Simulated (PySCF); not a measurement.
# Cl2⁺ at other levels of theory, part 2 of 2

PySCF 2.14.0; each run moves one setting of the base script, with the edits that it forces. Earlier steps stand in the parts before.

**6. RKS**

Run 4 changes SCF type: ROKS → RKS.

Contents of input.py:

```python
from pyscf import gto, dft

mol = gto.M(
    atom='Cl 0 0 0; Cl 0 0 1.836',
    basis='sto-3g',
    charge=1,
    spin=1,
    verbose=4,
)
mf = dft.RKS(mol, xc='pw6b95')
mf.kernel()
mf.analyze()
print('orbital energies (hartree):', mf.mo_energy[..., max(0, mol.nelec[1]-3):mol.nelec[0]+3].round(4))
```

Run with:

```bash
$ OMP_NUM_THREADS=1 python input.py
```

Log:

```text
PySCF version 2.14.0

[INPUT] verbose = 4
[INPUT] num. atoms = 2
[INPUT] num. electrons = 33
[INPUT] charge = 1
[INPUT] spin (= nelec alpha-beta = 2S) = 1
[INPUT] symmetry False subgroup None
[INPUT] Mole.unit = angstrom
[INPUT] Symbol           X                Y                Z      unit          X                Y                Z       unit  Magmom
[INPUT]  1 Cl     0.000000000000   0.000000000000   0.000000000000 AA    0.000000000000   0.000000000000   0.000000000000 Bohr   0.0
[INPUT]  2 Cl     0.000000000000   0.000000000000   1.836000000000 AA    0.000000000000   0.000000000000   3.469537164701 Bohr   0.0

nuclear repulsion = 83.29641283
number of shells = 10
number of NR pGTOs = 54
number of NR cGTOs = 18
basis = sto-3g
ecp = {}

******** <class 'pyscf.dft.roks.ROKS'> ********
method = ROKS
initial guess = minao
damping factor = 0
level_shift factor = 0
DIIS = <class 'pyscf.scf.diis.CDIIS'>
diis_start_cycle = 1
diis_space = 8
diis_damp = 0
SCF conv_tol = 1e-09
SCF conv_tol_grad = None
SCF max_cycles = 50
direct_scf = True
direct_scf_tol = 1e-13
num. doubly occ = 16  num. singly occ = 1
XC library pyscf.dft.libxc version 7.0.0
    S. Lehtola, C. Steigemann, M. J.T. Oliveira, and M. A.L. Marques.,  SoftwareX 7, 1–5 (2018)
XC functionals = pw6b95
    Y. Zhao and D. G. Truhlar.,  J. Phys. Chem. A 109, 5656 (2005)
radial grids:
    Treutler-Ahlrichs [JCP 102, 346 (1995); DOI:10.1063/1.469408] (M4) radial grids

becke partition: Becke, JCP 88, 2547 (1988); DOI:10.1063/1.454033
pruning grids: <function nwchem_prune>
grids dens level: 3
symmetrized grids: False
atomic radii adjust function: <function treutler_atomic_radii_adjust>
small_rho_cutoff = 0
Set gradient conv threshold to 3.16228e-05
tot grids = 37760
init E= -910.787994394134
  HOMO = -0.341273182178497  LUMO = -0.0876450029013005  gap/eV = 6.90157
cycle= 1 E= -910.575404502905  delta_E= 0.213  |g|= 0.141  |ddm|= 1.76
  HOMO = -0.622157516929929  LUMO = -0.390823176344458  gap/eV = 6.29493
cycle= 2 E= -910.587759214108  delta_E= -0.0124  |g|= 0.0176  |ddm|= 0.385
  HOMO = -0.613437207630853  LUMO = -0.380949750101705  gap/eV = 6.32631
cycle= 3 E= -910.58794099874  delta_E= -0.000182  |g|= 5.38e-05  |ddm|= 0.0417
  HOMO = -0.613463823654717  LUMO = -0.380914935544288  gap/eV = 6.32798
cycle= 4 E= -910.587940999395  delta_E= -6.55e-10  |g|= 8.39e-07  |ddm|= 7.31e-05
  HOMO = -0.613463207419435  LUMO = -0.380915053987051  gap/eV = 6.32796
Extra cycle  E= -910.587940999395  delta_E= -3.41e-13  |g|= 9.93e-08  |ddm|= 2.3e-06
converged SCF energy = -910.587940999395
**** SCF Summaries ****
Total Energy =                        -910.587940999395300
Nuclear Repulsion Energy =              83.296412830000008
One-electron Energy =                -1408.299596512459857
Two-electron Energy =                  414.415242683064548
Two-electron Coulomb Energy =          470.854427300547798
DFT Exchange-Correlation Energy =      -56.439184617483221
HOMO-LUMO gap [eV] =                     6.327957571286798
**** MO energy ****
                Roothaan           | alpha              | beta
MO #1   energy= -101.475100838802  | -101.476422837368  | -101.473778840236  occ= 2
MO #2   energy= -101.475030517833  | -101.476351993435  | -101.473709042232  occ= 2
MO #3   energy= -9.96044313122486  | -9.96216299043479  | -9.95872327201489  occ= 2
MO #4   energy= -9.95769112031891  | -9.95937935871167  | -9.95600288192615  occ= 2
MO #5   energy= -7.7086908282751   | -7.70961151853748  | -7.7077701380127   occ= 2
MO #6   energy= -7.70667566315094  | -7.70758549215062  | -7.70576583415127  occ= 2
MO #7   energy= -7.69483889210238  | -7.70047905196719  | -7.68919873223575  occ= 2
MO #8   energy= -7.69361601233639  | -7.69925293262542  | -7.68797909204737  occ= 2
MO #9   energy= -7.68598409812939  | -7.68685264481707  | -7.68511555144171  occ= 2
MO #10  energy= -7.68479234596802  | -7.68565603730743  | -7.6839286546286   occ= 2
MO #11  energy= -1.37728128603925  | -1.3868713419972   | -1.3676912300813   occ= 2
MO #12  energy= -1.08969385155958  | -1.10561733676991  | -1.07377036634925  occ= 2
MO #13  energy= -0.830706397540171 | -0.838110956225388 | -0.823301838854964 occ= 2
MO #14  energy= -0.791752672007559 | -0.822359753787905 | -0.761145590227209 occ= 2
MO #15  energy= -0.785148397106344 | -0.790128308276545 | -0.780168485936129 occ= 2
MO #16  energy= -0.64224398287067  | -0.647921231371129 | -0.636566734370197 occ= 2
MO #17  energy= -0.613463207419435 | -0.681986280141807 | -0.544940134698892 occ= 1
MO #18  energy= -0.380915053987051 | -0.387933474922664 | -0.373896633051436 occ= 0
 ** Mulliken pop on meta-lowdin orthogonal AOs  **
 ** Mulliken pop  **
pop of  0 Cl 1s           2.00000
pop of  0 Cl 2s           1.99988
pop of  0 Cl 3s           1.95277
pop of  0 Cl 2px          1.99993
pop of  0 Cl 2py          2.00000
pop of  0 Cl 2pz          1.99956
pop of  0 Cl 3px          1.50068
pop of  0 Cl 3py          1.99939
pop of  0 Cl 3pz          1.04780
pop of  1 Cl 1s           2.00000
pop of  1 Cl 2s           1.99988
pop of  1 Cl 3s           1.95277
pop of  1 Cl 2px          1.99993
pop of  1 Cl 2py          2.00000
pop of  1 Cl 2pz          1.99956
pop of  1 Cl 3px          1.50068
pop of  1 Cl 3py          1.99939
pop of  1 Cl 3pz          1.04780
 ** Mulliken atomic charges  **
charge of    0Cl =      0.50000
charge of    1Cl =      0.50000

WARN: System has nonzero charge 1; the dipole moment is origin-dependent.
Location of origin: [0. 0. 0.]

Dipole moment(X, Y, Z, Debye):  0.00000, -0.00000,  4.40934
orbital energies (hartree): [-0.7918 -0.7851 -0.6422 -0.6135 -0.3809]
```

Run time: 1.1 s. Hardware: 1 thread of Intel Xeon 6975P-C, shared host.

This run: E(SCF) = -910.587941 Eh (no change), 4 cycles.

For an open shell PySCF turns the restricted class into the restricted open-shell one, so both scripts run the same method.

**7. Side by side**

The summary covers parts 1 to 2.

| run | E(SCF) (hartree) | from base (eV) | cycles | after the SCF |
| --- | --- | --- | --- | --- |
| base | -910.587941 | 0 | 4 | n/a |
| gradient | -910.587941 | 0.0000 | 4 | n/a |
| wb97m-v | -909.986163 | not comparable | 5 | n/a |
| EOM-IP (ROHF) | -908.679229 | not comparable | 5 | CCSD correlation -1.262 eV, core frozen, first root 19.56 eV |
| RKS | -910.587941 | 0.0000 | 4 | n/a |

Wall time on 1 thread of Intel Xeon 6975P-C, shared host, start-up included: base 1 s; gradient 1.4 s; wb97m-v 24 s; EOM-IP (ROHF) 0.68 s; RKS 1.1 s.

The SCF energy stays the same, to the digits that matter, with RKS. Total energies of different functionals can't be compared with each other; differences within one functional can. The dearest run is “wb97m-v”, at 24 s against 1 s.
